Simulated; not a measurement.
# Al₂H (doublet): one geometry, many settings

Aim: run Al₂H (doublet) at one geometry under a spread of methods and options, and see what each costs and gives.

Method: the settings change from run to run; program: unnamed code, Gaussian basis.

23 further runs of the same task are left out: 8 that didn't finish, 15 set aside as unsound or not needed.

### 1 What is computed

The geometry is a PBE0/def2-TZVP stationary point (not a proven minimum).

3 atoms, charge 0, spin multiplicity 2.

Atoms are counted from 1 here; the program's logs count them from 0.

Bond lengths: Al1–Al2 2.677 Å, Al1–H3 1.619 Å. Angles: Al2–Al1–H3 180.0°.

### 2 CASSCF(1,2)/6-31G*

Contents of in.yaml:

```yaml
crystal:
  periodic: [false, false, false]
  atoms:
    - {symbol: Al, position_ang: [0.000000, 0.000000, 0.352569]}
    - {symbol: Al, position_ang: [0.000000, 0.000000, -2.324369]}
    - {symbol: H, position_ang: [0.000000, 0.000000, 1.971799]}
basis:
  gaussian: {orbitals: "6-31G*"}
magnetization: {spin_polarized: false, initial_magnetization: 1}
correlation: {active_space: {window: {electrons: 1, orbitals: 2}, states: [{multiplicity: 2, weights: [1, 1]}]}}
output: {forces: true}
```

Launch:

```sh
$ dft run in.yaml --threads 1 --pin off --events-out ev --progress --plain --max-ram 2393MiB
```

What it wrote:

```text
Functional definition: HF
  name "HF"
  cite "Fock, Z. Phys. 61, 126 (1930) doi:10.1007/BF01340294"
  parent pbe
  exchange = exact_x
  correlation = 0
639 factors; integrals over basis functions are off by at most 1.5e-7 eV
mean field evaluation 1: about -13178.2117 eV, gradient 7.1e0 eV
mean field evaluation 2: about -13178.2232 eV, gradient 7.1e0 eV
mean field evaluation 4: about -13178.7289 eV, gradient 9.2e-1 eV
mean field evaluation 8: about -13178.7485 eV, gradient 2.6e-1 eV
mean field evaluation 16: about -13178.6042 eV, gradient 2.7e0 eV
mean field evaluation 32: about -13178.7529 eV, gradient 6.5e-2 eV
mean field -13178.75327440 eV, -484.3102499542 hartree, gradient 1.3e-6 eV, S^2 0.750000; 4 other end points of the search recorded, 0 dependent functions left out
reference -13178.75327440 eV, -484.3102499542 hartree; 14, 13 occupied and 26, 27 virtual orbitals, 639 factors
state -13178.75240129 eV, -484.3102178683 hartree
state -13178.75240129 eV, -484.3102178683 hartree
the calculation of the forces begins
Total energy: -13178.75240129 eV, -484.3102178683 hartree
Atom 0 at     0.000000     0.000000     0.352569 Å, force    -0.000000     0.000000     0.250735 eV/Å
Atom 1 at     0.000000     0.000000    -2.324369 Å, force     0.000000    -0.000000    -0.042408 eV/Å
Atom 2 at     0.000000     0.000000     1.971799 Å, force     0.000000    -0.000000    -0.208327 eV/Å
Dipole moment:     0.000000     0.000000     0.047020 e Å
```

Run time: 1.4 s. Hardware: 1 thread of AMD EPYC, shared host.

From the report: 2 determinants; active occupations (of the averaged states) 0.50, 0.50.

### 3 CISD/def2-SVP

Contents of in.yaml:

```yaml
crystal:
  periodic: [false, false, false]
  atoms:
    - {symbol: Al, position_ang: [0.000000, 0.000000, 0.352569]}
    - {symbol: Al, position_ang: [0.000000, 0.000000, -2.324369]}
    - {symbol: H, position_ang: [0.000000, 0.000000, 1.971799]}
basis:
  gaussian: {orbitals: def2-SVP, point_charges: [{charge: 1.00, position_ang: [4.222, -0.404, -0.584]}]}
magnetization: {spin_polarized: false, initial_magnetization: 1}
correlation: {active_space: {ras: {orbitals: [3, 1, 27], electrons: 7, max_holes: 2, max_particles: 2}, fixed_orbitals: true}}
output: {forces: true}
```

Same command.

What it wrote:

```text
Functional definition: HF
  name "HF"
  cite "Fock, Z. Phys. 61, 126 (1930) doi:10.1007/BF01340294"
  parent pbe
  exchange = exact_x
  correlation = 0
369 factors; integrals over basis functions are off by at most 1.1e-3 eV
mean field evaluation 1: about -13174.8466 eV, gradient 7.5e0 eV
mean field evaluation 2: about -13174.8488 eV, gradient 7.5e0 eV
mean field evaluation 4: about -13175.3918 eV, gradient 9.6e-1 eV
mean field evaluation 8: about -13175.4147 eV, gradient 1.3e-2 eV
mean field evaluation 16: about -13175.4119 eV, gradient 4.5e-1 eV
mean field evaluation 32: about -13175.0283 eV, gradient 2.6e-1 eV
mean field -13175.41465800 eV, -484.1875580647 hartree, gradient 1.5e-6 eV, S^2 0.750000; 7 other end points of the search recorded, 0 dependent functions left out
reference -13175.41465800 eV, -484.1875580647 hartree; 14, 13 occupied and 27, 28 virtual orbitals, 369 factors
state -13178.57096604 eV, -484.3035502458 hartree
the calculation of the forces begins
Total energy: -13178.57096604 eV, -484.3035502458 hartree
Atom 0 at     0.000000     0.000000     0.352569 Å, force     0.292056    -0.027947     0.319908 eV/Å
Atom 1 at     0.000000     0.000000    -2.324369 Å, force     0.011267    -0.001078    -0.059639 eV/Å
Atom 2 at     0.000000     0.000000     1.971799 Å, force    -0.078359     0.007498    -0.272977 eV/Å
Dipole moment:    -0.478980     0.045833    -0.110107 e Å
```

It took 2.3 s on 1 thread of AMD EPYC, shared host.

From the report: 17,851 determinants.

### 4 CASCI(1,3)/6-31G

Contents of in.yaml:

```yaml
crystal:
  periodic: [false, false, false]
  atoms:
    - {symbol: Al, position_ang: [0.000000, 0.000000, 0.352569]}
    - {symbol: Al, position_ang: [0.000000, 0.000000, -2.324369]}
    - {symbol: H, position_ang: [0.000000, 0.000000, 1.971799]}
basis:
  gaussian: {orbitals: 6-31G}
magnetization: {spin_polarized: false, initial_magnetization: 1}
correlation: {active_space: {window: {electrons: 1, orbitals: 3}, fixed_orbitals: true}}
scf: {lower_state_search: full}
```

Same command.

What it wrote:

```text
Functional definition: HF
  name "HF"
  cite "Fock, Z. Phys. 61, 126 (1930) doi:10.1007/BF01340294"
  parent pbe
  exchange = exact_x
  correlation = 0
308 factors; integrals over basis functions are off by at most 1.4e-4 eV
mean field evaluation 1: about -13177.8599 eV, gradient 6.4e0 eV
mean field evaluation 2: about -13177.8625 eV, gradient 6.4e0 eV
mean field evaluation 4: about -13178.2821 eV, gradient 8.0e-1 eV
mean field evaluation 8: about -13178.3048 eV, gradient 2.5e-2 eV
mean field evaluation 16: about -13178.3041 eV, gradient 1.2e-1 eV
mean field evaluation 32: about -13178.3006 eV, gradient 3.7e-1 eV
mean field evaluation 64: about -13178.3047 eV, gradient 4.7e-2 eV
mean field evaluation 96: about -13153.3284 eV, gradient 1.1e2 eV
mean field -13178.30482022 eV, -484.2937695671 hartree, gradient 2.0e-6 eV, S^2 0.750000; 10 other end points of the search recorded, 0 dependent functions left out
reference -13178.30482022 eV, -484.2937695671 hartree; 14, 13 occupied and 14, 15 virtual orbitals, 308 factors
state -13178.30482022 eV, -484.2937695671 hartree
Total energy: -13178.30482022 eV, -484.2937695671 hartree
```

Run time: 0.54 s. Hardware: 1 thread of AMD EPYC, shared host.

From the report: 2 determinants; active occupations 1.00, 0.00, 0.00. With so small a space the active step adds no correlation: the energy is the mean field's.

### 5 NEVPT4(SD)(1,4)/6-31G*

Contents of in.yaml:

```yaml
crystal:
  periodic: [false, false, false]
  atoms:
    - {symbol: Al, position_ang: [0.000000, 0.000000, 0.352569]}
    - {symbol: Al, position_ang: [0.000000, 0.000000, -2.324369]}
    - {symbol: H, position_ang: [0.000000, 0.000000, 1.971799]}
basis:
  gaussian: {orbitals: "6-31G*"}
magnetization: {spin_polarized: false, initial_magnetization: 1}
correlation: {method: fic_nevpt4_sd, electrons: outside_noble_gas, active_space: {window: {electrons: 1, orbitals: 4}}}
```

Same command.

What it wrote:

```text
Functional definition: HF
  name "HF"
  cite "Fock, Z. Phys. 61, 126 (1930) doi:10.1007/BF01340294"
  parent pbe
  exchange = exact_x
  correlation = 0
362 factors; integrals over basis functions are off by at most 1.0e-3 eV
mean field evaluation 1: about -13178.2151 eV, gradient 7.1e0 eV
mean field evaluation 2: about -13178.2239 eV, gradient 7.1e0 eV
mean field evaluation 4: about -13178.7289 eV, gradient 9.2e-1 eV
mean field evaluation 8: about -13178.7486 eV, gradient 2.6e-1 eV
mean field evaluation 16: about -13178.6051 eV, gradient 2.7e0 eV
mean field evaluation 32: about -13178.7535 eV, gradient 1.3e-1 eV
mean field -13178.75327438 eV, -484.3102499537 hartree, gradient 2.5e-6 eV, S^2 0.750000; 4 other end points of the search recorded, 0 dependent functions left out
reference -13178.75327438 eV, -484.3102499537 hartree; 14, 13 occupied and 26, 27 virtual orbitals, 362 factors
state -13178.75327438 eV, -484.3102499537 hartree
state -13178.75327438 eV, -484.3102499537 hartree; corrected -13181.89782609 eV, -484.4258100976 hartree
WARN: 3 active orbitals are nearly empty or full. The corrections depend on them more than the energy does, and are more stable in an active space without them
Total energy: -13181.89782609 eV, -484.4258100976 hartree
```

It took 1.6 s on 1 thread of AMD EPYC, shared host.

From the report: 2 determinants; active occupations 1.00, 0.00, 0.00, 0.00. The report marks this result as in doubt.

### 6 HF/def2-mTZVP

Contents of in.yaml:

```yaml
crystal:
  periodic: [false, false, false]
  atoms:
    - {symbol: Al, position_ang: [0.000000, 0.000000, 0.352569]}
    - {symbol: Al, position_ang: [0.000000, 0.000000, -2.324369]}
    - {symbol: H, position_ang: [0.000000, 0.000000, 1.971799]}
basis:
  gaussian: {orbitals: def2-mTZVP}
magnetization: {spin_polarized: false, initial_magnetization: 1}
hamiltonian: {xc: hf}
scf: {lower_state_search: off}
output: {orbitals: {seedname: orbitals}}
```

The command is unchanged.

What it wrote:

```text
Functional definition: HF
  name "HF"
  cite "Fock, Z. Phys. 61, 126 (1930) doi:10.1007/BF01340294"
  parent pbe
  exchange = exact_x
  correlation = 0
these checks for a lower state are left out or cut short: stability, starts, cluster_reference, orbital_swaps, neighbouring_geometries, increment
421 factors; integrals over basis functions are off by at most 6.3e-4 eV
mean field evaluation 1: about -13178.8815 eV, gradient 7.3e0 eV
mean field evaluation 2: about -13178.9608 eV, gradient 7.6e0 eV
mean field evaluation 4: about -13179.4954 eV, gradient 1.0e0 eV
mean field evaluation 8: about -13179.5178 eV, gradient 2.7e-1 eV
mean field evaluation 16: about -13179.5235 eV, gradient 5.5e-6 eV
mean field -13179.52352706 eV, -484.3385562177 hartree, gradient 5.5e-6 eV, S^2 0.750000; 0 other end points of the search recorded, 0 dependent functions left out
reference -13179.52352706 eV, -484.3385562177 hartree; 14, 13 occupied and 33, 34 virtual orbitals, 421 factors
Total energy: -13179.52352706 eV, -484.3385562177 hartree
Checks for a lower state left out: stability, starts, cluster_reference, orbital_swaps, neighbouring_geometries, increment
```

It took 0.34 s on 1 thread of AMD EPYC, shared host.

### 7 BCCD on UHF/STO-3G

Contents of in.yaml:

```yaml
crystal:
  periodic: [false, false, false]
  atoms:
    - {symbol: Al, position_ang: [0.000000, 0.000000, 0.352569]}
    - {symbol: Al, position_ang: [0.000000, 0.000000, -2.324369]}
    - {symbol: H, position_ang: [0.000000, 0.000000, 1.971799]}
basis:
  gaussian: {orbitals: STO-3G}
magnetization: {spin_polarized: true, initial_magnetization: 1}
correlation: {method: bccd, electrons: all}
accuracy: high
```

Launched as before.

What it wrote:

```text
Functional definition: HF
  name "HF"
  cite "Fock, Z. Phys. 61, 126 (1930) doi:10.1007/BF01340294"
  parent pbe
  exchange = exact_x
  correlation = 0
306 factors; integrals over basis functions are off by at most 2.6e-9 eV
mean field evaluation 1: about -13016.0789 eV, gradient 7.8e0 eV
mean field evaluation 2: about -13016.0962 eV, gradient 7.7e0 eV
mean field evaluation 4: about -13017.0657 eV, gradient 6.3e-1 eV
mean field evaluation 8: about -13017.1362 eV, gradient 8.3e-2 eV
mean field evaluation 16: about -13017.0032 eV, gradient 2.3e0 eV
mean field evaluation 32: about -13016.9134 eV, gradient 1.2e0 eV
mean field evaluation 64: about -13017.0470 eV, gradient 8.5e-1 eV
mean field evaluation 96: about -13016.9725 eV, gradient 2.6e-1 eV
mean field evaluation 128: about -13016.9323 eV, gradient 5.2e-1 eV
mean field -13017.13548775 eV, -478.3709058435 hartree, gradient 6.1e-8 eV, S^2 0.750955; 6 other end points of the search recorded, 0 dependent functions left out
reference -13017.13548775 eV, -478.3709058435 hartree; 14, 13 occupied and 5, 6 virtual orbitals, 306 factors
second order -1.60854561 eV of doubles, -0.00000000 eV of singles
cycle   1  -2.05805306 eV  change   -4.5e-1 eV  update   8.8e-2
cycle   2  -2.42778458 eV  change   -3.7e-1 eV  update   5.5e-2
cycle   3  -2.45855127 eV  change   -3.1e-2 eV  update   3.6e-2
cycle   4  -2.53068991 eV  change   -7.2e-2 eV  update   2.8e-2
cycle   5  -2.50420104 eV  change    2.6e-2 eV  update   1.6e-2
cycle   6  -2.50110366 eV  change    3.1e-3 eV  update   8.8e-3
cycle   7  -2.48416061 eV  change    1.7e-2 eV  update   3.1e-3
cycle   8  -2.49021799 eV  change   -6.1e-3 eV  update   8.5e-4
cycle   9  -2.48649174 eV  change    3.7e-3 eV  update   5.8e-4
cycle  10  -2.48655675 eV  change   -6.5e-5 eV  update   1.3e-4
cycle  11  -2.48690950 eV  change   -3.5e-4 eV  update   7.2e-5
cycle  12  -2.48679619 eV  change    1.1e-4 eV  update   2.9e-5
cycle  13  -2.48680652 eV  change   -1.0e-5 eV  update   1.4e-5
cycle  14  -2.48681228 eV  change   -5.8e-6 eV  update   5.3e-6
cycle  15  -2.48681254 eV  change   -2.5e-7 eV  update   2.2e-6
cycle  16  -2.48681345 eV  change   -9.1e-7 eV  update   8.9e-7
cycle  17  -2.48681315 eV  change    3.0e-7 eV  update   4.1e-7
cycle  18  -2.48681323 eV  change   -7.9e-8 eV  update   1.6e-7
cycle  19  -2.48681325 eV  change   -1.5e-8 eV  update   5.8e-8
cycle  20  -2.48681340 eV  change   -1.6e-7 eV  update   3.4e-8
cycle  21  -2.48681331 eV  change    9.5e-8 eV  update   8.9e-8
cycle  22  -2.48681326 eV  change    4.6e-8 eV  update   5.2e-8
cycle  23  -2.48681325 eV  change    1.6e-8 eV  update   1.7e-8
cycle  24  -2.48681324 eV  change    9.5e-9 eV  update   9.0e-9
cycle  25  -2.48681324 eV  change    3.0e-9 eV  update   3.5e-9
cycle  26  -2.48681323 eV  change   7.0e-10 eV  update   1.1e-9
Total energy: -13019.62230099 eV, -478.4622945443 hartree
```

Run time: 2.2 s. Hardware: 1 thread of AMD EPYC, shared host.

From the report: ⟨S²⟩ of the determinant 0.751 (pure doublet: 0.75); correlation -2.4868 eV; largest double amplitude 0.15.

[end of part 1 of 2]
